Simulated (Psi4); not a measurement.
# A workflow on H2S (hydrogen sulfide)

Aim: a structure relaxation (r2SCAN-3c/def2-mTZVPP), then the harmonic vibrations, then the energy (DLPNO-CCSD(T)/cc-pVTZ) of H2S (hydrogen sulfide). 

The results are computed with Psi4 1.11.

**Experimental background.**

NIST CCCBDB quotes, for the gas: dipole moment 0.97 D.

The runs below are set against these values where they give the same quantity.

### Step 1. The system as given

H2S: 3 atoms, total charge 0, spin state singlet. SMILES: `S`. Geometry: relaxed at PBE0-D4/def2-TZVP. The run starts from this shape.

Bond lengths: S1–H2 1.341 Å, S1–H3 1.341 Å. Angles: H2–S1–H3 92.3°.

### Step 2. A geometry optimisation at r2SCAN-3c/def2-mTZVPP (density fitting) (run 1)

The input, h2s.inp:

```
memory 1.6 GB

molecule geom {
  0 1
  S      0.495500    -0.280600     0.243900
  H      0.097900     0.997700     0.162400
  H     -0.593400    -0.717100    -0.406300
  symmetry c1
}

set globals {
  geom_maxiter 60
}

energy_value, wavefunction = optimize("r2scan-3c", return_wfn=True)
```

Launch:

```sh
$ psi4 h2s.inp h2s.out -n 1
```

h2s.out:

```text
[...]
  Running in c1 symmetry.
[...]
  Nuclear repulsion =   12.899079478906824
[...]
  Multiplicity = 1
[...]
  Nalpha       = 9
  Nbeta        = 9
[...]
    Number of basis functions: 37
[...]
   @DF-RKS iter   1:  -399.31375167722763   -1.20686e-01   8.91852e-03 DIIS/ADIIS
[...]
   @DF-RKS iter   6:  -399.36247473877575   -1.23919e-11   1.06523e-09 DIIS
[...]
  @DF-RKS Final Energy:  -399.36247473877575
   => Energetics <=
    Nuclear Repulsion Energy =             12.8795464405821178
    One-Electron Energy =                -576.6571505715071453
    Two-Electron Energy =                 190.7738409943279692
    DFT Exchange-Correlation Energy =     -26.3635880501612654
    Empirical Dispersion Energy =           0.0048764479825597
    VV10 Nonlocal Energy =                  0.0000000000000000
    Total Energy =                       -399.3624747387757452
[...]
  -Total Gradient:
     Atom            X                  Y                   Z
    ------   -----------------  -----------------  -----------------
       1        0.000354081058    -0.000182679250     0.000000000000
       2        0.000352590014    -0.000036436562    -0.000000000000
       3        0.000238129274    -0.000263685021    -0.000000000000
[...]
    Final optimized geometry and variables:
    Molecular point group: c1
    Full point group: Cs
    Geometry (in Angstrom), charge = 0, multiplicity = 1:
    S            0.048970025354    -0.025024526838    -0.000000000000
    H           -0.334588803758     1.262216848256     0.000000000000
    H           -1.218928013122    -0.468342983675     0.000000000000
    Psi4 run time: 0:00:09.33
```

The script printed:

```text
Optimizer: Optimization complete!
```

Wall time 11 s (1 thread of Intel Xeon Platinum 8259CL at 2.50GHz (Skylake/Cascade Lake), shared host); peak memory 0.4 GiB.

After the run. Bond lengths: S1–H2 1.343 Å, S1–H3 1.343 Å. Angles: H2–S1–H3 92.7°.

### Step 3. The harmonic vibrations at r2SCAN-3c/def2-mTZVPP (density fitting) (run 2)

The input, job.inp:

```
memory 1.6 GB

molecule {
  S      0.495408    -0.280551     0.243855
  H      0.100955     1.000935     0.164442
  H     -0.593551    -0.721888    -0.406903
}

set globals {
  t                          298.15
  rotational_symmetry_number 2
}

frequencies("r2scan-3c")
```

Launch:

```sh
$ psi4 job.inp job.out -n 1
```

job.out:

```text
[...]
  Running in cs symmetry.
[...]
  Nuclear repulsion =   12.879550709402084
[...]
  Multiplicity = 1
[...]
  Nalpha       = 9
  Nbeta        = 9
[...]
    Number of basis functions: 37
[...]
   @DF-RKS iter   1:  -399.31370658869400   -1.22435e-01   1.14609e-02 ADIIS/DIIS
[...]
  Running in c1 symmetry.
[...]
   @DF-RKS iter   8:  -399.36247473726178   -2.27374e-12   6.28700e-09 DIIS
[...]
  @DF-RKS Final Energy:  -399.36247473726178
   => Energetics <=
    Nuclear Repulsion Energy =             12.8795380731495452
    One-Electron Energy =                -576.6571328164602619
    Two-Electron Energy =                 190.7738309179603959
    DFT Exchange-Correlation Energy =     -26.3635873621977126
    Empirical Dispersion Energy =           0.0048764502862907
    VV10 Nonlocal Energy =                  0.0000000000000000
    Total Energy =                       -399.3624747372617776
[...]
  -Total Gradient:
     Atom            X                  Y                   Z
    ------   -----------------  -----------------  -----------------
       1        0.000354481137    -0.000182716774     0.000000002683
       2        0.000352663197    -0.000036043382    -0.000000246224
       3        0.000237658735    -0.000264042783     0.000000243528
[...]
  ==> Harmonic Vibrational Analysis <==
[...]
  Freq [cm^-1]                1219.5442           2716.3492           2733.9897
[...]
  IR activ [km/mol]             0.0075              0.1043              0.1650
[...]
  Total E_0, Enthalpy at 0 [K]                                                         -399.34727963 [Eh]
[...]
  Total H, Enthalpy at  298.15 [K]                                                     -399.34348735 [Eh]
[...]
  Total G, Gibbs energy at  298.15 [K]                                                 -399.36683462 [Eh]
[...]
```

It took 46 s on 1 thread of Intel Xeon Platinum 8259CL at 2.50GHz (Skylake/Cascade Lake), shared host; peak memory 0.4 GiB.

### Step 4. The energy at DLPNO-CCSD(T)/cc-pVTZ (density fitting, density fitting for correlation) (run 3)

The input, calc.inp:

```
memory 1600 MB

molecule {
  0 1
  S
  H 1 1.34317
  H 1 1.343166 2 92.67967
}

set {
  basis cc-pVTZ
  reference rhf
  scf_type df
  freeze_core true
}

result = energy("dlpno-ccsd(t)")
```

Launch:

```sh
$ psi4 calc.inp calc.out -n 1
```

calc.out:

```text
[...]
  Running in c1 symmetry.
[...]
  Nuclear repulsion =   12.879553273899386
[...]
  Multiplicity = 1
[...]
  Nalpha       = 9
  Nbeta        = 9
[...]
    Number of basis functions: 62
[...]
   @DF-RHF iter   1:  -398.67913415129630   -2.48327e-01   3.39641e-03 DIIS/ADIIS
[...]
    Orbital Energies [Eh]
    ---------------------
    Doubly Occupied:
       1A    -91.963397     2A     -8.966372     3A     -6.647616
       4A     -6.646830     5A     -6.645567     6A     -0.978772
       7A     -0.587417     8A     -0.498704     9A     -0.383974
[...]
  @DF-RHF Final Energy:  -398.71286019816193
   => Energetics <=
    Nuclear Repulsion Energy =             12.8795532738993863
    One-Electron Energy =                -576.5475277203056521
    Two-Electron Energy =                 164.9551142482442287
    Total Energy =                       -398.7128601981619909
[...]
 Multipole Moments:
 ------------------------------------------------------------------------------------
     Multipole            Electronic (a.u.)      Nuclear  (a.u.)        Total (a.u.)
 ------------------------------------------------------------------------------------
 L = 1.  Multiply by 2.5417464519 to convert [e a0] to [Debye]
 Dipole X            :          0.8531479           -1.1821562           -0.3290083
 Dipole Y            :          0.8141557           -1.1281251           -0.3139695
 Dipole Z            :         -0.0000000            0.0000000           -0.0000000
 Magnitude           :                                                    0.4547783
[...]
   * WARNING: This answer will likely vary from one obtained by a energy('dlpno-mp2') call
                due to lack of a semi-canonical MP2 prescreening step in DLPNO-MP2, as well
[...]
  @LCCSD(T) iter   3:  -0.007859241476 -1.794e-07  5.572e-08        1
[...]
```

Wall time 8.7 s (1 thread of Intel Xeon Platinum 8259CL at 2.50GHz (Skylake/Cascade Lake), shared host); peak memory 0.27 GiB.

### Step 5. Results

```
                                                                               quantity             value
                                  run 1, r2SCAN-3c/def2-mTZVPP: total energy at the end     -399.36247 Eh
                                            run 1, r2SCAN-3c/def2-mTZVPP: dipole moment            1.12 D
                                              run 1, r2SCAN-3c/def2-mTZVPP: HOMO energy          -6.46 eV
                                              run 1, r2SCAN-3c/def2-mTZVPP: LUMO energy           0.22 eV
                                            run 1, r2SCAN-3c/def2-mTZVPP: HOMO–LUMO gap           6.68 eV
                               run 2, r2SCAN-3c/def2-mTZVPP: lowest harmonic wavenumber         1220 cm⁻¹
                              run 2, r2SCAN-3c/def2-mTZVPP: highest harmonic wavenumber         2734 cm⁻¹
                                        run 2, r2SCAN-3c/def2-mTZVPP: zero-point energy       39.9 kJ/mol
run 2, r2SCAN-3c/def2-mTZVPP: ideal-gas entropy at 298.15 K (symmetry number 2 as used)  49.1 cal/(mol K)
                                             run 3, DLPNO-CCSD(T)/cc-pVTZ: total energy     -398.93566 Eh
                      run 3, DLPNO-CCSD(T)/cc-pVTZ: HOMO energy (Hartree–Fock orbitals)         -10.45 eV
                      run 3, DLPNO-CCSD(T)/cc-pVTZ: LUMO energy (Hartree–Fock orbitals)           3.50 eV
                    run 3, DLPNO-CCSD(T)/cc-pVTZ: HOMO–LUMO gap (Hartree–Fock orbitals)          13.95 eV
              run 3, DLPNO-CCSD(T)/cc-pVTZ: correlation energy (5 core orbitals frozen)        -222.8 mEh
                                           run 3, DLPNO-CCSD(T)/cc-pVTZ: (T) correction         -7.88 mEh
                                            run 3, DLPNO-CCSD(T)/cc-pVTZ: T1 diagnostic             0.009
```

**Reading.** The optimisation (run 1, r2SCAN-3c/def2-mTZVPP) took 2 steps and changed the energy by -0.000 eV. At r2SCAN-3c/def2-mTZVPP: Experiment gives 0.97 D for the dipole moment (NIST CCCBDB), so the computed value is 0.15 D (16 %) too high. All 3 modes (run 2, r2SCAN-3c/def2-mTZVPP) are real, so the shape is a minimum at this level. The triples (run 3, DLPNO-CCSD(T)/cc-pVTZ) make up 3.5 % of the correlation energy.
